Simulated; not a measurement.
# NH (singlet): from Hartree-Fock to the top rungs at distance N1–H2 = 1.038 Å, aug-cc-pVDZ

Aim: climb from Hartree-Fock through coupled cluster and multireference methods for NH (singlet) at one geometry and basis, and see what each rung misses.

Program: an electronic-structure code, Gaussian basis. Level of theory: aug-cc-pVDZ, core rule «outside noble gas», up to 1 orbitals frozen. These are calculated values, not measurements.

Plan: UHF; CCSD(T) on RHF; CCSD(T) on UHF; BCCD(T) on RHF; CISD; CCSDT(Q) on RHF; CCSDT(Q) on UHF; CASSCF and MRCISD+Q, 2 electrons in 2 orbitals; CASSCF and NEVPT2, 2 electrons in 2 orbitals; CASSCF and MRCISD+Q, 6 electrons in 5 orbitals; CASSCF and NEVPT2, 6 electrons in 5 orbitals; Full CI; Full CI in the symmetry of the determinant.

24 further runs of the same task are left out: 5 for a known fault of the program, 15 that didn't finish, 4 set aside as unsound or not needed.

## Step 1: The geometry

The geometry derives from a PBE0/def2-TZVP stationary point (not a proven minimum). One bond is set to the value named and the two fragments are kept rigid.

2 atoms, charge 0, spin multiplicity 1.

Atoms are counted from 1 here; the program's logs count them from 0.

Bond lengths: N1–H2 1.039 Å.

Coordinates:

```xyz
2
HN
N     0.00000    0.00000    0.00000
H     0.00000    0.00000    1.03853
```

In the tables R marks a restricted determinant and U an unrestricted one; 'pair' is the active space of 2 electrons in 2 orbitals; 'valence' is the active space of 6 electrons in 5 orbitals; energies count from the table's Hartree-Fock row.

## Step 2: UHF

Input file in.yaml:

```yaml
crystal:
  periodic: [false, false, false]
  atoms:
    - {symbol: N, position_ang: [0.000000, 0.000000, 0.000000]}
    - {symbol: H, position_ang: [0.000000, 0.000000, 1.038535]}
basis:
  gaussian: {orbitals: aug-cc-pVDZ}
magnetization: {spin_polarized: true, initial_magnetization: 0}
hamiltonian: {xc: hf}
output: {orbitals: {seedname: orbitals}}
```

The run is started by

```sh
$ dft run in.yaml --threads 1 --pin off --events-out ev --progress --plain --max-ram 2393MiB
```

Log:

```text
Functional definition: HF
  name "HF"
  cite "Fock, Z. Phys. 61, 126 (1930) doi:10.1007/BF01340294"
  parent pbe
  exchange = exact_x
  correlation = 0
355 factors; their error is unknown
mean field evaluation 1: about -1492.7226 eV, gradient 5.8e0 eV
mean field evaluation 2: about -1492.9347 eV, gradient 1.2e0 eV
mean field evaluation 4: about -1492.9505 eV, gradient 6.1e-2 eV
mean field evaluation 8: about -1492.9709 eV, gradient 1.3e-5 eV
mean field evaluation 16: about -1494.9930 eV, gradient 1.0e-4 eV
mean field evaluation 32: about -1494.9409 eV, gradient 2.6e0 eV
mean field -1494.99202633 eV, -54.9399436258 hartree, gradient 1.3e-6 eV, S^2 1.010505; 2 other end points of the search recorded, 0 dependent functions left out
reference -1494.99202633 eV, -54.9399436258 hartree; 4, 4 occupied and 28, 28 virtual orbitals, 355 factors
Total energy: -1494.99202633 eV, -54.9399436258 hartree
```

Wall time 0.12 s (1 thread of Arm Neoverse V1, shared host).

From the report: ⟨S²⟩ of the determinant 1.011 (pure singlet: 0.00). The determinant is far from a pure spin state, so its energy mixes those of several spin states (harmless only where they are near-degenerate, as at dissociation).

The unrestricted solution breaks the spin symmetry, so the restricted determinant is unstable here.

## Step 3: CCSD(T) on RHF

Input file in.yaml:

```yaml
crystal:
  periodic: [false, false, false]
  atoms:
    - {symbol: N, position_ang: [0.000000, 0.000000, 0.000000]}
    - {symbol: H, position_ang: [0.000000, 0.000000, 1.038535]}
basis:
  gaussian: {orbitals: aug-cc-pVDZ}
magnetization: {spin_polarized: false}
correlation: {method: ccsd_t, electrons: outside_noble_gas}
output: {forces: true}
```

The command is unchanged.

Log, shortened:

```text
Functional definition: HF
  name "HF"
  cite "Fock, Z. Phys. 61, 126 (1930) doi:10.1007/BF01340294"
  parent pbe
[...]
315 factors; integrals over basis functions are off by at most 9.0e-4 eV
[...]
mean field -1492.97097085 eV, -54.8656712065 hartree, gradient 5.1e-7 eV, S^2 0.000000; 2 other end points of the search recorded, 0 dependent functions left out; unrestricted orbitals would lower it
[...]
unrestricted determinant -1494.99208529 eV, -54.9399457925 hartree, S^2 1.0105
1 core orbitals not correlated: weight in the atoms' cores, before any rotation towards them, 1.000 or more for the frozen orbitals, at most 0.000 for the correlated occupied ones
reference -1492.97097085 eV, -54.8656712065 hartree; 3, 3 occupied and 28, 28 virtual orbitals, 315 factors
second order -3.49796312 eV of doubles, -0.00000000 eV of singles
cycle   1  -3.97880886 eV  change   -4.8e-1 eV  update   5.4e-2
[...]
cycle  14  -4.34524269 eV  change    2.9e-6 eV  update   1.3e-6
perturbative correction -0.20155789 eV, -0.0074071160 hartree
[...]
Total energy: -1497.51777143 eV, -55.0327630459 hartree
Atom 0 at     0.000000     0.000000     0.000000 Å, force     0.000000    -0.000000    -0.366965 eV/Å
Atom 1 at     0.000000     0.000000     1.038535 Å, force     0.000000     0.000000     0.366965 eV/Å
Dipole moment:     0.000000     0.000000     0.310138 e Å
```

Wall time 0.52 s (1 thread of Arm Neoverse V1, shared host).

From the report: correlation -4.5468 eV; T1 0.009; largest double amplitude 0.27.

## Step 4: CCSD(T) on UHF

in.yaml: that of step 3 with these lines changed.

```diff
@@ -7,3 +7,3 @@
   gaussian: {orbitals: aug-cc-pVDZ}
-magnetization: {spin_polarized: false}
+magnetization: {spin_polarized: true, initial_magnetization: 0}
 correlation: {method: ccsd_t, electrons: outside_noble_gas}
```

The command is unchanged.

Log, shortened:

```text
Functional definition: HF
  name "HF"
  cite "Fock, Z. Phys. 61, 126 (1930) doi:10.1007/BF01340294"
  parent pbe
[...]
315 factors; integrals over basis functions are off by at most 9.0e-4 eV
[...]
mean field -1494.99208529 eV, -54.9399457925 hartree, gradient 2.0e-6 eV, S^2 1.010505; 11 other end points of the search recorded, 0 dependent functions left out
determinant -1494.99208529 eV, -54.9399457925 hartree, with singles and doubles -1498.83433502 eV, -55.0811458657 hartree
determinant -1492.97097085 eV, -54.8656712065 hartree, with singles and doubles -1497.27259555 eV, -55.0237529988 hartree
determinant -1491.02752701 eV, -54.7942509628 hartree, with singles and doubles -1494.92322317 eV, -54.9374151560 hartree
1 core orbitals not correlated: weight in the atoms' cores, before any rotation towards them, 1.000 or more for the frozen orbitals, at most 0.000 for the correlated occupied ones
reference -1494.99208529 eV, -54.9399457925 hartree; 3, 3 occupied and 28, 28 virtual orbitals, 315 factors
second order -3.00607117 eV of doubles, -0.00000000 eV of singles
cycle   1  -3.83649558 eV  change   -1.6e-1 eV  update   2.0e-2
[...]
cycle  13  -3.86186881 eV  change   -2.0e-6 eV  update   1.7e-6
perturbative correction -0.25935035 eV, -0.0095309494 hartree
WARN: the results are in doubt because among natural orbitals full CI differs from the method by +1.943 eV
[...]
Total energy: -1499.11330445 eV, -55.0913978031 hartree
Atom 0 at     0.000000     0.000000     0.000000 Å, force    -0.000000    -0.000000    -0.475639 eV/Å
Atom 1 at     0.000000     0.000000     1.038535 Å, force     0.000000     0.000000     0.475639 eV/Å
Dipole moment:     0.000000    -0.000000     0.315563 e Å
In doubt: among natural orbitals full CI differs from the method by +1.943 eV
```

Wall time 1.4 s (1 thread of Arm Neoverse V1, shared host).

From the report: ⟨S²⟩ of the determinant 1.011 (pure singlet: 0.00); correlation -4.1212 eV; T1 0.009; largest double amplitude 0.21. The determinant is far from a pure spin state, so its energy mixes those of several spin states (harmless only where they are near-degenerate, as at dissociation). The program marks this result as in doubt; its last lines say why.

## Step 5: BCCD(T) on RHF

Input file in.yaml:

```yaml
crystal:
  periodic: [false, false, false]
  atoms:
    - {symbol: N, position_ang: [0.000000, 0.000000, 0.000000]}
    - {symbol: H, position_ang: [0.000000, 0.000000, 1.038535]}
basis:
  gaussian: {orbitals: aug-cc-pVDZ}
magnetization: {spin_polarized: false}
correlation: {method: bccd_t, electrons: outside_noble_gas}
```

The command is unchanged.

Log, shortened:

```text
Functional definition: HF
  name "HF"
  cite "Fock, Z. Phys. 61, 126 (1930) doi:10.1007/BF01340294"
  parent pbe
[...]
315 factors; integrals over basis functions are off by at most 9.0e-4 eV
[...]
mean field -1492.97097085 eV, -54.8656712065 hartree, gradient 5.1e-7 eV, S^2 0.000000; 2 other end points of the search recorded, 0 dependent functions left out; unrestricted orbitals would lower it
[...]
unrestricted determinant -1494.99208529 eV, -54.9399457925 hartree, S^2 1.0105
1 core orbitals not correlated: weight in the atoms' cores, before any rotation towards them, 1.000 or more for the frozen orbitals, at most 0.000 for the correlated occupied ones
reference -1492.97097085 eV, -54.8656712065 hartree; 3, 3 occupied and 28, 28 virtual orbitals, 315 factors
second order -3.49796312 eV of doubles, -0.00000000 eV of singles
cycle   1  -3.98442555 eV  change   -4.9e-1 eV  update   5.4e-2
[...]
cycle  14  -4.34220752 eV  change    3.8e-6 eV  update   1.2e-6
perturbative correction -0.20366356 eV, -0.0074844978 hartree
Total energy: -1497.51684193 eV, -55.0327288876 hartree
```

Wall time 0.42 s (1 thread of Arm Neoverse V1, shared host).

From the report: correlation -4.5459 eV; largest double amplitude 0.28.

## Step 6: CISD

Input file in.yaml:

```yaml
crystal:
  periodic: [false, false, false]
  atoms:
    - {symbol: N, position_ang: [0.000000, 0.000000, 0.000000]}
    - {symbol: H, position_ang: [0.000000, 0.000000, 1.038535]}
basis:
  gaussian: {orbitals: aug-cc-pVDZ}
correlation: {active_space: {ras: {orbitals: [3, 0, 28], electrons: 6, max_holes: 2, max_particles: 2}, fixed_orbitals: true}}
```

The command is unchanged.

Log:

```text
Functional definition: HF
  name "HF"
  cite "Fock, Z. Phys. 61, 126 (1930) doi:10.1007/BF01340294"
  parent pbe
  exchange = exact_x
  correlation = 0
315 factors; integrals over basis functions are off by at most 9.0e-4 eV
mean field evaluation 1: about -1492.7435 eV, gradient 8.3e0 eV
mean field evaluation 2: about -1492.7434 eV, gradient 8.3e0 eV
mean field evaluation 4: about -1492.9699 eV, gradient 4.8e-1 eV
mean field evaluation 8: about -1492.9710 eV, gradient 7.0e-5 eV
mean field evaluation 16: about -1492.9710 eV, gradient 9.8e-5 eV
mean field -1492.97097085 eV, -54.8656712065 hartree, gradient 5.1e-7 eV, S^2 0.000000; 2 other end points of the search recorded, 0 dependent functions left out
reference -1492.97097085 eV, -54.8656712065 hartree; 4, 4 occupied and 28, 28 virtual orbitals, 315 factors
state -1497.09642235 eV, -55.0172787529 hartree
Total energy: -1497.09642235 eV, -55.0172787529 hartree
```

It took 0.64 s on 1 thread of Arm Neoverse V1, shared host.

From the report: 2,689 determinants.

## Step 7: CCSDT(Q) on RHF

Input file in.yaml:

```yaml
crystal:
  periodic: [false, false, false]
  atoms:
    - {symbol: N, position_ang: [0.000000, 0.000000, 0.000000]}
    - {symbol: H, position_ang: [0.000000, 0.000000, 1.038535]}
basis:
  gaussian: {orbitals: aug-cc-pVDZ}
magnetization: {spin_polarized: false}
correlation: {method: ccsdt_q, electrons: outside_noble_gas}
```

Launched as before.

Log, shortened:

```text
Functional definition: HF
  name "HF"
  cite "Fock, Z. Phys. 61, 126 (1930) doi:10.1007/BF01340294"
  parent pbe
[...]
510 factors; integrals over basis functions are off by at most 1.1e-7 eV
[...]
mean field -1492.97097148 eV, -54.8656712297 hartree, gradient 5.1e-7 eV, S^2 0.000000; 2 other end points of the search recorded, 0 dependent functions left out; unrestricted orbitals would lower it
unrestricted determinant -1494.99208637 eV, -54.9399458322 hartree, S^2 1.0105
1 core orbitals not correlated: weight in the atoms' cores, before any rotation towards them, 1.000 or more for the frozen orbitals, at most 0.000 for the correlated occupied ones
reference -1492.97097148 eV, -54.8656712297 hartree; 3, 3 occupied and 28, 28 virtual orbitals, 510 factors
second order -3.49797149 eV of doubles, -0.00000000 eV of singles
cycle   1  -3.97881155 eV  change   -4.8e-1 eV  update   5.8e-2
[...]
cycle  24  -4.77726169 eV  change    7.1e-7 eV  update   1.0e-7
perturbative correction -0.02959476 eV, -0.0010875875 hartree
WARN: these amplitudes may be one of several solutions (largest doubles amplitude 0.82, level shift 0.00 eV)
Total energy: -1497.77782793 eV, -55.0423199460 hartree
```

Run time: 1.3 s. Hardware: 1 thread of Arm Neoverse V1, shared host.

From the report: correlation -4.8069 eV; T1 0.007; largest double amplitude 0.82. The report flags that the cluster equations may have other roots.

## Step 8: CCSDT(Q) on UHF

in.yaml: that of step 7 with these lines changed.

```diff
@@ -7,3 +7,3 @@
   gaussian: {orbitals: aug-cc-pVDZ}
-magnetization: {spin_polarized: false}
+magnetization: {spin_polarized: true, initial_magnetization: 0}
 correlation: {method: ccsdt_q, electrons: outside_noble_gas}
```

Same command.

Log, shortened:

```text
Functional definition: HF
  name "HF"
  cite "Fock, Z. Phys. 61, 126 (1930) doi:10.1007/BF01340294"
  parent pbe
[...]
510 factors; integrals over basis functions are off by at most 1.1e-7 eV
[...]
mean field -1494.99208637 eV, -54.9399458322 hartree, gradient 2.1e-6 eV, S^2 1.010505; 11 other end points of the search recorded, 0 dependent functions left out
determinant -1494.99208637 eV, -54.9399458322 hartree, with singles and doubles -1498.83433948 eV, -55.0811460294 hartree
determinant -1492.97097148 eV, -54.8656712297 hartree, with singles and doubles -1497.27260056 eV, -55.0237531826 hartree
determinant -1491.02752854 eV, -54.7942510189 hartree, with singles and doubles -1494.92322774 eV, -54.9374153241 hartree
1 core orbitals not correlated: weight in the atoms' cores, before any rotation towards them, 1.000 or more for the frozen orbitals, at most 0.000 for the correlated occupied ones
reference -1494.99208637 eV, -54.9399458322 hartree; 3, 3 occupied and 28, 28 virtual orbitals, 510 factors
second order -3.00607702 eV of doubles, -0.00000000 eV of singles
cycle   1  -3.44190236 eV  change   -4.4e-1 eV  update   5.1e-2
[...]
cycle  22  -4.48655658 eV  change   -5.7e-7 eV  update   1.2e-7
perturbative correction -0.04772074 eV, -0.0017537050 hartree
WARN: the results are in doubt because among natural orbitals full CI differs from the method by +2.015 eV
Total energy: -1499.52636370 eV, -55.1065774505 hartree
In doubt: among natural orbitals full CI differs from the method by +2.015 eV
```

Run time: 4.7 s. Hardware: 1 thread of Arm Neoverse V1, shared host.

From the report: ⟨S²⟩ of the determinant 1.011 (pure singlet: 0.00); correlation -4.5343 eV; T1 0.008; largest double amplitude 0.61. The determinant is far from a pure spin state, so its energy mixes those of several spin states (harmless only where they are near-degenerate, as at dissociation). The program marks this result as in doubt; its last lines say why.

## Step 9: CASSCF and MRCISD+Q, 2 electrons in 2 orbitals

Input file in.yaml:

```yaml
crystal:
  periodic: [false, false, false]
  atoms:
    - {symbol: N, position_ang: [0.000000, 0.000000, 0.000000]}
    - {symbol: H, position_ang: [0.000000, 0.000000, 1.038535]}
basis:
  gaussian: {orbitals: aug-cc-pVDZ}
correlation: {method: fic_mrcisd_q, electrons: outside_noble_gas, active_space: {window: {electrons: 2, orbitals: 2}}}
```

Same command.

Log, shortened:

```text
Functional definition: HF
  name "HF"
  cite "Fock, Z. Phys. 61, 126 (1930) doi:10.1007/BF01340294"
  parent pbe
[...]
315 factors; integrals over basis functions are off by at most 9.0e-4 eV
[...]
mean field -1492.97097085 eV, -54.8656712065 hartree, gradient 5.1e-7 eV, S^2 0.000000; 2 other end points of the search recorded, 0 dependent functions left out; unrestricted orbitals would lower it
reference -1492.97097085 eV, -54.8656712065 hartree; 4, 4 occupied and 28, 28 virtual orbitals, 315 factors
state -1493.84719358 eV, -54.8978717982 hartree
contracted CI cycle   1: correlation 0.00000000 eV, 0.0000000000 hartree, residual 1.81e1 eV
contracted CI cycle   2: correlation -3.64540001 eV, -0.1339659796 hartree, residual 2.40e0 eV
contracted CI cycle   3: correlation -3.73137047 eV, -0.1371253355 hartree, residual 6.19e-1 eV
[...]
contracted CI cycle  13: correlation -3.60613635 eV, -0.1325230666 hartree, residual 1.57e-3 eV
contracted CI cycle  14: correlation -3.60613640 eV, -0.1325230682 hartree, residual 6.30e-4 eV
contracted CI cycle  15: correlation -3.60613641 eV, -0.1325230686 hartree, residual 3.61e-4 eV
contracted CI cycle  16: correlation -3.60613641 eV, -0.1325230687 hartree, residual 3.41e-4 eV
contracted CI cycle  17: correlation -3.60613641 eV, -0.1325230689 hartree, residual 3.06e-4 eV
contracted CI cycle  18: correlation -3.60613642 eV, -0.1325230690 hartree, residual 1.52e-4 eV
contracted CI cycle  19: correlation -3.60613642 eV, -0.1325230690 hartree, residual 5.52e-5 eV
state -1493.56094412 eV, -54.8873523245 hartree; corrected -1497.46012830 eV, -55.0306447002 hartree
state -1493.84719358 eV, -54.8978717982 hartree; corrected -1497.77874864 eV, -55.0423537818 hartree
the orbitals are reached from a further start. From the first start the search ends at -1493.56064557 eV, -54.8873413531 hartree
Total energy: -1497.77874864 eV, -55.0423537818 hartree
```

It took 0.67 s on 1 thread of Arm Neoverse V1, shared host.

From the report: 2 determinants; active occupations 1.00, 1.00.

## Step 10: CASSCF and NEVPT2, 2 electrons in 2 orbitals

Input file in.yaml:

```yaml
crystal:
  periodic: [false, false, false]
  atoms:
    - {symbol: N, position_ang: [0.000000, 0.000000, 0.000000]}
    - {symbol: H, position_ang: [0.000000, 0.000000, 1.038535]}
basis:
  gaussian: {orbitals: aug-cc-pVDZ}
correlation: {method: sc_nevpt2, electrons: outside_noble_gas, active_space: {window: {electrons: 2, orbitals: 2}}}
```

The command is unchanged.

Log, shortened:

```text
Functional definition: HF
  name "HF"
  cite "Fock, Z. Phys. 61, 126 (1930) doi:10.1007/BF01340294"
  parent pbe
[...]
315 factors; integrals over basis functions are off by at most 9.0e-4 eV
[...]
mean field -1492.97097085 eV, -54.8656712065 hartree, gradient 5.1e-7 eV, S^2 0.000000; 2 other end points of the search recorded, 0 dependent functions left out; unrestricted orbitals would lower it
reference -1492.97097085 eV, -54.8656712065 hartree; 4, 4 occupied and 28, 28 virtual orbitals, 315 factors
state -1493.84719358 eV, -54.8978717982 hartree
state -1493.84719358 eV, -54.8978717982 hartree; corrected -1497.18857276 eV, -55.0206652180 hartree
state -1493.56094412 eV, -54.8873523245 hartree
state -1493.56094412 eV, -54.8873523245 hartree; corrected -1496.58930755 eV, -54.9986426279 hartree
state -1493.84719358 eV, -54.8978717982 hartree; corrected -1497.18857276 eV, -55.0206652180 hartree
the orbitals are reached from a further start. From the first start the search ends at -1493.56064557 eV, -54.8873413531 hartree
Total energy: -1497.18857276 eV, -55.0206652180 hartree
```

Run time: 0.3 s. Hardware: 1 thread of Arm Neoverse V1, shared host.

From the report: 2 determinants; active occupations 1.00, 1.00.

## Step 11: CASSCF and MRCISD+Q, 6 electrons in 5 orbitals

Input file in.yaml:

```yaml
crystal:
  periodic: [false, false, false]
  atoms:
    - {symbol: N, position_ang: [0.000000, 0.000000, 0.000000]}
    - {symbol: H, position_ang: [0.000000, 0.000000, 1.038535]}
basis:
  gaussian: {orbitals: aug-cc-pVDZ}
correlation: {method: fic_mrcisd_q, electrons: outside_noble_gas, active_space: {window: {electrons: 6, orbitals: 5}, shells: [{species: H, l: s, shell: 1}, {species: "N", l: s, shell: 2}, {species: "N", l: p, shell: 2}]}}
```

The command is unchanged.

Log, shortened:

```text
Functional definition: HF
  name "HF"
  cite "Fock, Z. Phys. 61, 126 (1930) doi:10.1007/BF01340294"
  parent pbe
[...]
510 factors; integrals over basis functions are off by at most 1.1e-7 eV
[...]
mean field -1492.97097148 eV, -54.8656712297 hartree, gradient 5.1e-7 eV, S^2 0.000000; 2 other end points of the search recorded, 0 dependent functions left out; unrestricted orbitals would lower it
reference -1492.97097148 eV, -54.8656712297 hartree; 4, 4 occupied and 28, 28 virtual orbitals, 510 factors
state -1494.40428476 eV, -54.9183445214 hartree
contracted CI cycle   1: correlation 0.00000000 eV, 0.0000000000 hartree, residual 1.69e1 eV
contracted CI cycle   2: correlation -3.11580208 eV, -0.1145036143 hartree, residual 3.10e0 eV
contracted CI cycle   3: correlation -3.22335627 eV, -0.1184561581 hartree, residual 6.39e-1 eV
[...]
contracted CI cycle   8: correlation -3.22987607 eV, -0.1186957564 hartree, residual 5.81e-4 eV
contracted CI cycle   1: correlation 0.00000000 eV, 0.0000000000 hartree, residual 1.69e1 eV
contracted CI cycle   2: correlation -3.11580208 eV, -0.1145036143 hartree, residual 3.10e0 eV
contracted CI cycle   3: correlation -3.22335627 eV, -0.1184561581 hartree, residual 6.39e-1 eV
contracted CI cycle   4: correlation -3.22933598 eV, -0.1186759082 hartree, residual 1.85e-1 eV
contracted CI cycle   5: correlation -3.22984486 eV, -0.1186946094 hartree, residual 4.56e-2 eV
contracted CI cycle   6: correlation -3.22987434 eV, -0.1186956928 hartree, residual 1.12e-2 eV
contracted CI cycle   7: correlation -3.22987599 eV, -0.1186957533 hartree, residual 2.51e-3 eV
contracted CI cycle   8: correlation -3.22987607 eV, -0.1186957564 hartree, residual 5.81e-4 eV
state -1494.40428476 eV, -54.9183445214 hartree; corrected -1497.77689509 eV, -55.0422856649 hartree
Total energy: -1497.77689509 eV, -55.0422856649 hartree
Checks for a lower state left out: starts, orbital_swaps
```

Run time: 0.64 s. Hardware: 1 thread of Arm Neoverse V1, shared host.

From the report: 24 determinants; active occupations 2.00, 1.98, 1.00, 1.00, 0.02.

(Continued in part 2 of 2.)
